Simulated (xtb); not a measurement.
xtb input (GFN2-xTB):

```bash
xtb mol.xyz --gfn 2 --ohess tight --chrg -1 --uhf 0
```
mol.xyz:
```
10

C     -0.12078744     0.02467784     0.72197891
C     -0.10369069     1.23649663    -0.12286756
C     -0.11176310    -1.29541078    -0.06572227
H      0.78036191    -0.02705715     1.37205682
H     -0.12170772     2.19199686     0.54366689
H     -0.07904305    -2.17555916     0.53231286
H      0.80548994     1.30358442    -0.72199428
H     -0.96527275     1.32728710    -0.76390913
H     -0.97399713    -1.30722576    -0.72781362
H      0.76936269    -1.27344843    -0.75815243
```

Output:

```
           -------------------------------------------------
          |                Calculation Setup                |
           -------------------------------------------------

           -------------------------------------------------
          |                 G F N 2 - x T B                 |
           -------------------------------------------------

        Reference                      10.1021/acs.jctc.8b01176
      * Hamiltonian:
        H0-scaling (s, p, d)           1.850000    2.230000    2.230000
        zeta-weighting                 0.500000
      * Dispersion:
        s8                             2.700000
        a1                             0.520000
        a2                             5.000000
        s9                             5.000000
      * Repulsion:
        kExp                           1.500000    1.000000
        rExp                           1.000000
      * Coulomb:
        alpha                          2.000000
        third order                    shell-resolved
        anisotropic                    true
        a3                             3.000000
        a5                             4.000000
        cn-shift                       1.200000
        cn-exp                         4.000000
        max-rad                        5.000000

          ...................................................
          :                      SETUP                      :
          :.................................................:
          :  # basis functions                  19          :
          :  # atomic orbitals                  19          :
          :  # shells                           13          :
          :  # electrons                        20          :
          :  max. iterations                   250          :
          :  Hamiltonian                  GFN2-xTB          :
          :  restarted?                      false          :
          :  GBSA solvation                  false          :
          :  PC potential                    false          :
          :  electronic temp.          300.0000000     K    :
          :  accuracy                    1.0000000          :
          :  -> integral cutoff          0.2500000E+02      :
          :  -> integral neglect         0.1000000E-07      :
          :  -> SCF convergence          0.1000000E-05 Eh   :
          :  -> wf. convergence          0.1000000E-03 e    :
          :  Broyden damping             0.4000000          :
          :  net charge                         -1          :
          :  unpaired electrons                  0          :
          ...................................................

 iter      E             dE          RMSdq      gap      omega  full diag
   1    -10.1052932 -0.101053E+02  0.414E+00    9.21       0.0  T
   2    -10.1936145 -0.883213E-01  0.195E+00    7.80       1.0  T
   3    -10.1948407 -0.122623E-02  0.109E+00    8.00       1.0  T
   4    -10.1949660 -0.125298E-03  0.162E-01    7.94       1.0  T
   5    -10.1949796 -0.135964E-04  0.597E-02    7.94       1.0  T
   6    -10.1949801 -0.500303E-06  0.841E-03    7.94       3.8  T
[...]

 * 6 selected distances

     #   Z          #   Z                                           value/Å
     2   6 C        5   1 H                                       1.0988159
     3   6 C        6   1 H                                       1.0987916 (min)
     2   6 C        7   1 H                                       1.1274149
     2   6 C        8   1 H                                       1.1007268
     3   6 C        9   1 H                                       1.1007585
Molecule has the following symmetry elements: (sigma)
It seems to be the Cs point group
     3   6 C       10   1 H                                       1.1276361 (max)

 * 1 distinct bonds (by element types)

   Z      Z             #   av. dist./Å        max./Å        min./Å
   1 H    6 C           6     1.1090240     1.1276361     1.0987916

           -------------------------------------------------
          |               Frequency Printout                |
           -------------------------------------------------
 projected vibrational frequencies (cm⁻¹)
eigval :       -0.00    -0.00     0.00     0.00     0.00     0.00
eigval :      244.54   259.11   367.27   793.34   895.86   900.87
eigval :      958.26  1022.96  1103.36  1195.43  1355.57  1379.74
eigval :     1409.17  1523.59  1532.86  1545.06  1545.57  2421.38
eigval :     2423.88  2502.27  2838.42  2853.70  2876.97  2889.67
 reduced masses (amu)
   1:  9.18   2:  8.83   3:  9.27   4:  9.91   5:  8.09   6:  7.44   7:  1.31   8:  2.67
   9:  7.11  10:  7.20  11:  3.96  12:  2.71  13:  2.93  14: 10.32  15:  6.29  16:  5.33
  17:  3.30  18:  2.53  19:  2.78  20:  1.77  21:  1.62  22:  1.62  23:  1.60  24:  1.64
  25:  1.65  26:  1.66  27:  1.78  28:  1.77  29:  1.51  30:  1.47
 IR intensities (km·mol⁻¹)
   1: 10.91   2: 20.01   3: 16.80   4: 26.38   5:  1.09   6:  8.53   7:  0.33   8:  8.21
   9:  7.80  10: 59.40  11:  4.06  12:  1.79  13: 10.49  14:  2.23  15: 11.57  16:  7.46
  17: 63.18  18: 93.35  19: 49.70  20:  2.62  21: 28.43  22:  3.60  23: 35.63  24:723.10
  25:152.61  26:755.01  27:  4.13  28:460.42  29:372.72  30: 40.30
 Raman intensities (Ä⁴*amu⁻¹)
   1:  0.00   2:  0.00   3:  0.00   4:  0.00   5:  0.00   6:  0.00   7:  0.00   8:  0.00
   9:  0.00  10:  0.00  11:  0.00  12:  0.00  13:  0.00  14:  0.00  15:  0.00  16:  0.00
  17:  0.00  18:  0.00  19:  0.00  20:  0.00  21:  0.00  22:  0.00  23:  0.00  24:  0.00
  25:  0.00  26:  0.00  27:  0.00  28:  0.00  29:  0.00  30:  0.00
 output can be read by thermo (or use thermo option).
 writing <g98.out> molden fake output.
 recommended (thermochemical) frequency scaling factor: 1.0
           -------------------------------------------------
          |             Thermodynamic Functions             |
           -------------------------------------------------

cs  symmetry found (for desy threshold:  0.10E+00) used in thermo

          ...................................................
          :                      SETUP                      :
          :.................................................:
          :  # frequencies                          24      :
          :  # imaginary freq.                       0      :
          :  linear?                             false      :
          :  only rotor calc.                    false      :
          :  symmetry                               cs      :
          :  rotational number                       1      :
          :  scaling factor                  1.0000000      :
          :  rotor cutoff                   50.0000000 cm⁻¹ :
          :  imag. cutoff                  -20.0000000 cm⁻¹ :
          :.................................................:

    mode    ω/cm⁻¹     T·S(HO)/kcal·mol⁻¹    T·S(FR)/kcal·mol⁻¹   T·S(vib)
   ------------------------------------------------------------------------
       1    244.54    -0.52761 ( 99.83%)    -0.58587 (  0.17%)    -0.52771
       2    259.11    -0.49724 ( 99.86%)    -0.56874 (  0.14%)    -0.49734
   ------------------------------------------------------------------------

   temp. (K)  partition function   enthalpy   heat capacity  entropy
                                   cal/mol     cal/K/mol   cal/K/mol   J/K/mol
 298.15  VIB   2.64                 1041.429      8.596      5.422
         ROT  0.184E+05              888.752      2.981     22.494
         INT  0.485E+05             1930.181     11.577     27.917
         TR   0.274E+27             1481.254      4.968     37.192
         TOT                        3411.4349    16.5448    65.1082   272.4128

       T/K    H(0)-H(T)+PV         H(T)/Eh          T*S/Eh         G(T)/Eh
   ------------------------------------------------------------------------
Note: The following floating-point exceptions are signalling: IEEE_UNDERFLOW_FLAG IEEE_DENORMAL
normal termination of xtb
    298.15    0.543647E-02    0.893616E-01    0.309350E-01    0.584265E-01
   ------------------------------------------------------------------------

         :::::::::::::::::::::::::::::::::::::::::::::::::::::
         ::                  THERMODYNAMIC                  ::
         :::::::::::::::::::::::::::::::::::::::::::::::::::::
         :: total free energy         -10.006475696654 Eh   ::
         ::.................................................::
         :: total energy              -10.064902232172 Eh   ::
         :: zero point energy           0.083925089866 Eh   ::
         :: G(RRHO) w/o ZPVE           -0.025498554348 Eh   ::
         :: G(RRHO) contrib.            0.058426535518 Eh   ::
         :::::::::::::::::::::::::::::::::::::::::::::::::::::

optimized geometry written to: xtbopt.xyz

           -------------------------------------------------
          | TOTAL ENERGY              -10.064902232172 Eh   |
          | TOTAL ENTHALPY             -9.975540674757 Eh   |
          | TOTAL FREE ENERGY         -10.006475696654 Eh   |
          | GRADIENT NORM               0.000192161015 Eh/α |
          | HOMO-LUMO GAP               9.824818543788 eV   |
           -------------------------------------------------

------------------------------------------------------------------------
------------------------------------------------------------------------
 total:
 SCF:
 ANC optimizer:
 analytical hessian:
```

It need not be the lowest isomer of its formula. Whether it binds its extra electron was not tested at this geometry.
